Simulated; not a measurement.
# InSb, first-principles data

InSb:
```
InSb
1.0
    0.00000     3.27870     3.27870
    3.27870     0.00000     3.27870
    3.27870     3.27870     0.00000
In Sb
1 1
Direct
  0.00000   0.00000   0.00000
  0.75000   0.75000   0.75000
```

Space group F-43m (No. 216), zinc blende; conventional cell a = 6.5574 Å, b = 6.5574 Å, c = 6.5574 Å, α = 90.00°, β = 90.00°, γ = 90.00°.

Method: r²SCAN in a plane-wave PAW code. The cell and atoms are relaxed at this level. Other levels are named where they apply.

Cell and energy:

```json
{
 "volume_per_atom": "35.25 Å³",
 "density": "5.57 g/cm³",
 "Formation energy from the elements (no fitted shifts)": "-0.25 eV/atom"
}
```

Electronic structure:

```json
{
 "electronic_character": "no gap, with almost no states at the Fermi level (zero-gap or semimetallic)",
 "Density of states at the Fermi level": "0.00 states/eV per atom (mean over ±0.08 eV)",
 "HSE06 gap on the r²SCAN cell": "0.26 eV (a hybrid on a coarse mesh can open a false gap in a semimetal)",
 "Gap with spin–orbit coupling": "none (metallic)"
}
```

Mechanics:

```json
{
 "Bulk modulus (Birch–Murnaghan fit)": "43.4 GPa",
 "Pressure derivative B′": "4.8",
 "Elastic constants (relaxed ions, GPa)": "C11 = 63.6, C12 = 33.4, C44 = 29.5",
 "mechanical_stability": "stable (all eigenvalues of C positive)",
 "hill_bulk_and_shear_moduli": "43.5 and 22.6 GPa",
 "Young's modulus": "57.7 GPa",
 "Poisson's ratio": "0.28",
 "debye_temperature_from_the_elastic_constants": "204 K"
}
```

Phonons:

```json
{
  "highest_zone_centre_frequency": "5.21 THz",
  "zone_centre_stability": "no imaginary mode at Γ"
}
```

Charges:

```json
{
  "bader_charges": "In +0.53, Sb -0.53 e"
}
```

Measured values beside these (the calculation is for a static lattice, so differences also hold thermal and zero-point effects unless the basis says static lattice):

| quantity | measured | r²SCAN | basis and source |
|---|---|---|---|
| gap (eV) | 0.26 | 0.00 (0.00 with spin–orbit coupling) | E0, Γ; static lattice; as given in arXiv:2302.06325 |
| a (Å) | 6.468 | 6.557 | static lattice; 0 K; static lattice: zero-point anharmonic expansion removed; as given in Daniel Mejia-Rodriguez, S. B. Trickey, Physical review. B. (2018), arXiv:1807.09216 |
| B₀ (GPa) | 46.1 | 43.4 | static lattice; 0 K; 0 K value with the zero-point phonon effect removed; as given in Daniel Mejia-Rodriguez, S. B. Trickey, Physical review. B. (2018), arXiv:1807.09216 |
| G_Hill (GPa) | 22.1 | 22.6 | temperature not stated; as given in Cormac Toher, Corey Oses, Jose J. Plata et al., Physical Review Materials (2017), arXiv:1611.05714 |
| C11 (GPa) | 69.2 | 63.6 | 0 K or low temperature; as given in J. Buckeridge, T. D. Veal, C. R. A. Catlow et al., Physical review. B. (2019), arXiv:1907.13063 |
| C12 (GPa) | 37.9 | 33.4 | 0 K or low temperature; as given in J. Buckeridge, T. D. Veal, C. R. A. Catlow et al., Physical review. B. (2019), arXiv:1907.13063 |
| C44 (GPa) | 31.3 | 29.5 | 0 K or low temperature; as given in J. Buckeridge, T. D. Veal, C. R. A. Catlow et al., Physical review. B. (2019), arXiv:1907.13063 |
| ω_TO (cm⁻¹) | 180 | 174 | room temperature; as given in arXiv:1704.04770 |
| ΔH_f (eV/atom) | -0.16 | -0.25 | room temperature; 298 K; as given in Yubo Zhang, Daniil A. Kitchaev, Julia Yang et al., npj Computational Materials (2018), doi:10.1038/s41524-018-0065-z |

Symmetry was held in the r²SCAN relaxation. As this level gives no gap, shear constants depend on the k-mesh and smearing (Fermi–Dirac, 0.1 eV here). As this level gives no gap, phonon frequencies hold no LO–TO term and depend on the k-mesh and smearing (Fermi–Dirac, 0.1 eV here). The references are the lowest solids computed at this level, not always the standard phases. Scalar-relativistic: spin–orbit coupling is off unless named, which matters more the heavier the elements.

Potentials: the earlier of the program's two PAW sets. The files were generated under PBE; for other functionals the program regenerates the frozen cores, and for LDA and PBEsol the local potential too.
